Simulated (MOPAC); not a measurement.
MOPAC input (PM3):

```
PM3 FORCE THERMO(298,298) PRECISE LET UHF MS=0.5 GEO-OK AUX(PRECISION=9) THREADS=1
CH3

C     0.00000038 1    0.00000034 1   -0.00000001 1
H     0.00357664 1    1.07131496 1   -0.02683788 1
H     0.92628520 1   -0.53881945 1    0.01090228 1
H    -0.92986318 1   -0.53249668 1    0.01593564 1
```

Output:

```
 *******************************************************************************
 **                                                                           **
 **                              MOPAC v23.2.5                                **
 **                                                                           **
 *******************************************************************************
 ** MOPAC's Digital Object Identifier: https://doi.org/10.5281/zenodo.6511958 **
 **                                                                           **
 ** Please cite the open-source release paper for use of this MOPAC version:  **
 ** J. E. Moussa and J. J. P. Stewart (2026)                                  **
 ** MOPAC: An open-source semiempirical molecular orbital program             **
 ** J. Open Source Softw., 11(119), 8025, https://doi.org/10.21105/joss.08025 **
 *******************************************************************************

                              PM3 CALCULATION RESULTS

 *******************************************************************************
 *  PM3        - The PM3 Hamiltonian to be used
 *  GEO-OK     - OVERRIDE INTERATOMIC DISTANCE AND OTHER SAFETY CHECKS
 *  UHF        - UNRESTRICTED HARTREE-FOCK CALCULATION
 *  MS=        - IN MECI, MAGNETIC COMPONENT OF SPIN =  0.5
 *  LET        - OVERRIDE SOME SAFETY CHECKS
 *  PRECISE    - TIGHTER CRITERIA TO BE USED
 *  FORCE      - FORCE CALCULATION SPECIFIED
 *  AUX        - OUTPUT AUXILIARY INFORMATION
 *  THERMO     - THERMODYNAMIC QUANTITIES TO BE CALCULATED
 *******************************************************************************
PM3 FORCE THERMO(298,298) PRECISE LET UHF MS=0.5 GEO-OK AUX(PRECISION=9) THREADS=1
 CH3

   ATOM   CHEMICAL          X               Y               Z
  NUMBER   SYMBOL      (ANGSTROMS)     (ANGSTROMS)     (ANGSTROMS)

     1       C          0.00000038  *   0.00000034  *  -0.00000001  *
     2       H          0.00357664  *   1.07131496  *  -0.02683788  *
     3       H          0.92628520  *  -0.53881945  *   0.01090228  *
     4       H         -0.92986318  *  -0.53249668  *   0.01593564  *

          CARTESIAN COORDINATES

    NO.       ATOM           X           Y           Z

     1         C          0.0000      0.0000     -0.0000
     2         H          0.0036      1.0713     -0.0268
     3         H          0.9263     -0.5388      0.0109
     4         H         -0.9299     -0.5325      0.0159

  H: (PM3): J. J. P. STEWART, J. COMP. CHEM. 10, 209 (1989).
  C: (PM3): J. J. P. STEWART, J. COMP. CHEM. 10, 209 (1989).

           Empirical Formula: C H3  =     4 atoms

      MOLECULAR POINT GROUP   :   D3h

          UHF CALCULATION, NO. OF ALPHA ELECTRONS =    4
                           NO. OF BETA  ELECTRONS =    3

          HEAT OF FORMATION =      27.953819 KCALS/MOLE

          CARTESIAN COORDINATE DERIVATIVES

   NUMBER  ATOM         X            Y            Z

     1       C      0.001225     0.001369     0.000000
     2       H     -0.000504    -0.000034     0.000000
     3       H      0.000005    -0.000095     0.000000
     4       H     -0.000726    -0.001239     0.000000

 DIPOLE           X         Y         Z       TOTAL
 POINT-CHG.    -0.000    -0.000    -0.000     0.000
 HYBRID         0.000     0.000    -0.000     0.000
 SUM           -0.000    -0.000    -0.000     0.000

          GRADIENT NORM =   0.00239

          MOLECULAR WEIGHT =   15.03

          ROTATIONAL CONSTANTS IN CM(-1)

          A =    9.70903196   B =    9.70901866   C =    4.85451265

           PRINCIPAL MOMENTS OF INERTIA IN UNITS OF 10**(-40)*GRAM-CM**2

          A =        2.8832   B =        2.8832   C =        5.7663

          ORIENTATION OF MOLECULE IN FORCE CALCULATION

    NO.       ATOM         X         Y         Z

     1          C       0.0000    0.0000    0.0000
     2          H       1.0717    0.0000    0.0000
     3          H      -0.5358    0.9281    0.0000
     4          H      -0.5358   -0.9281   -0.0000

    FIRST DERIVATIVES WILL BE USED IN THE CALCULATION OF SECOND DERIVATIVES

    FOR POINT-GROUP D3h  THERE ARE  12 UNIQUE SYMMETRY FUNCTIONS.


(To convert to Hartree/Bohr^2, multiply by (10^(-21) x N x a0^2)/(4.184 x 627.51) =  0.0642)

           FORCE MATRIX IN MILLIDYNES/ANGSTROM

                  C  1       H  2       H  3       H  4
 ------------------------------------------------------
     C    1  12.955909
     H    2   5.503402   5.818026
     H    3   5.503122   0.358020   5.818026
     H    4   5.503069   0.358015   0.358020   5.818026

          HEAT OF FORMATION =      27.953819 KCALS/MOLE

          ZERO POINT ENERGY      18.398 KCAL/MOL

           NORMAL COORDINATE ANALYSIS (Total motion = 1 Angstrom)

   Root No.       1         2         3         4         5         6

                 1 A2"     1 E'      1 E'      1 A1'     2 E'      2 E'

                 622.0    1262.0    1262.0    3182.1    3270.9    3270.9

           1    0.0000   -0.0174   -0.0524   -0.0000   -0.0577   -0.0126
           2    0.0000   -0.0537    0.0170   -0.0000    0.0123   -0.0592
           3   -0.0774   -0.0000   -0.0000   -0.0000   -0.0000   -0.0000
           4   -0.0000   -0.0133   -0.0398    0.3333    0.4702    0.1026
           5   -0.0000    0.4670   -0.1482    0.0000    0.0025   -0.0119
           6    0.3075    0.0000   -0.0000    0.0000    0.0000   -0.0000
           7   -0.0000    0.3304    0.2623   -0.1667    0.1532   -0.1904
           8   -0.0000    0.1576    0.1874    0.2887   -0.2830    0.3135
           9    0.3075    0.0000    0.0000    0.0000   -0.0000    0.0000
          10   -0.0000   -0.1093    0.4018   -0.1667    0.0645    0.2379
          11   -0.0000    0.0147   -0.2421   -0.2887    0.1343    0.4046
          12    0.3075    0.0000    0.0000   -0.0000    0.0000    0.0000

           MASS-WEIGHTED COORDINATE ANALYSIS (NORMAL COORDINATES)

   Root No.       1         2         3         4         5         6

                 1 A2"     1 E'      1 E'      1 A1'     2 E'      2 E'

                 622.0    1262.0    1262.0    3182.1    3270.9    3270.9

           1    0.0000   -0.0938   -0.2923   -0.0000   -0.3174   -0.0780
           2    0.0000   -0.2923    0.0938   -0.0000    0.0780   -0.3174
           3   -0.4485   -0.0000   -0.0000    0.0000   -0.0000   -0.0000
           4   -0.0000   -0.0206   -0.0643    0.5774    0.7491    0.1841
           5   -0.0000    0.7371   -0.2365    0.0000    0.0046   -0.0185
           6    0.5160    0.0000   -0.0000    0.0000    0.0000   -0.0000
           7   -0.0000    0.5193    0.4254   -0.2887    0.2551   -0.2898
           8   -0.0000    0.2474    0.3034    0.5000   -0.4694    0.4755
           9    0.5160    0.0000    0.0000    0.0000   -0.0000    0.0000
          10   -0.0000   -0.1748    0.6481   -0.2887    0.0917    0.3750
          11   -0.0000    0.0247   -0.3907   -0.5000    0.1954    0.6389
          12    0.5160    0.0000    0.0000   -0.0000    0.0000    0.0000

          DESCRIPTION OF VIBRATIONS

 VIBRATION          1    1A2"        ATOM PAIR     ENERGY CONTRIBUTION    RADIAL
 FREQUENCY           622.02         C 1 -- H 2         +33.3% ( 46.7%)      0.0%
 TRANSITION DIPOLE   0.9977         C 1 -- H 3         +33.3% ( 46.7%)      0.0%
 TRAVEL (Ang.)       0.3935         C 1 -- H 4         +33.3% ( 46.7%)      0.0%
 REDUCED MASS        0.7002
 EFFECTIVE MASS      2.2471
 FORCE CONSTANT      0.1596

 VIBRATION          3    1E'         ATOM PAIR     ENERGY CONTRIBUTION    RADIAL
 FREQUENCY          1262.00         C 1 -- H 4         +59.9% ( 71.3%)      0.2%
 TRANSITION DIPOLE   0.0124         C 1 -- H 3         +30.5% ( 50.8%)      5.6%
 TRAVEL (Ang.)       0.3218         C 1 -- H 2          +9.6% ( 28.5%)     32.3%
 REDUCED MASS        0.5160
 EFFECTIVE MASS      1.9377
 FORCE CONSTANT      0.4842

 VIBRATION          4    1A1'        ATOM PAIR     ENERGY CONTRIBUTION    RADIAL
 FREQUENCY          3182.12         C 1 -- H 2         +33.3% ( 56.7%)    100.0%
 TRANSITION DIPOLE   0.0000         C 1 -- H 3         +33.3% ( 56.7%)    100.0%
 TRAVEL (Ang.)       0.2511         C 1 -- H 4         +33.3% ( 56.7%)    100.0%
 REDUCED MASS        0.3360
 EFFECTIVE MASS      1.0079
 FORCE CONSTANT      2.0044

 VIBRATION          6    2E'         ATOM PAIR     ENERGY CONTRIBUTION    RADIAL
 FREQUENCY          3270.90         C 1 -- H 4         +60.5% ( 79.3%)     99.3%
 TRANSITION DIPOLE   0.1677         C 1 -- H 3         +34.7% ( 60.0%)     93.3%
 TRAVEL (Ang.)       0.1956         C 1 -- H 2          +4.9% ( 22.5%)     43.5%
 REDUCED MASS        0.5388
 EFFECTIVE MASS      1.6144
 FORCE CONSTANT      3.3965

      SYMMETRY NUMBER FOR POINT-GROUP D3h =  6

          SYSTEM IS A GROUND STATE

 CH3

          MOLECULE IS NOT LINEAR

          THERE ARE  6 GENUINE VIBRATIONS IN THIS SYSTEM
          THIS THERMODYNAMICS CALCULATION IS LIMITED TO
          MOLECULES WHICH HAVE NO INTERNAL ROTATIONS

                    CALCULATED THERMODYNAMIC PROPERTIES
                                          *
   TEMP. (K)   PARTITION FUNCTION   H.O.F.    ENTHALPY  HEAT CAPACITY ENTROPY
                                   KCAL/MOL   CAL/MOLE    CAL/K/MOL  CAL/K/MOL

 298.00  VIB.     0.1057D+01                   109.2112     1.3198     0.4766
         ROT.     0.4116D+02                   888.2803     2.9808    10.3683
         INT.     0.4351D+02                   997.4915     4.3006    10.8450
         TRA.     0.5636D+26                  1480.4672     4.9680    34.0677
         TOT.                       27.954    2477.9586     9.2686    44.9126

   *: NOTE: HEATS OF FORMATION ARE RELATIVE TO THE
            ELEMENTS IN THEIR STANDARD STATE AT 298K
              (=  Standard Enthalpy of Formation).

            Hvib:  Zero-point energy is not included.
                   frequencies of less than zero cm-1 are not included.
            Hrot = (3/2)RT
            Htra = (3/2)RT + pV = (5/2)RT

            Heat capacity is Cp, not Cv

          For more information, see: HTTP://OpenMOPAC.net/Manual/thermochemistry.html

           FORCE CONSTANT IN CARTESIAN COORDINATES (Millidynes/A)

    ATOM   CHEMICAL       X               Y               Z
   NUMBER   SYMBOL  FORCE CONSTANT  FORCE CONSTANT  FORCE CONSTANT

      1       C        9.152939        9.152939        0.550658
      2       H        5.789329        0.568694        0.060488
      3       H        1.873857        4.484166        0.060488
      4       H        1.873849        4.484174        0.060488

 **********************
 *                    *
 * JOB ENDED NORMALLY *
 *                    *
 **********************

 == MOPAC DONE ==
```
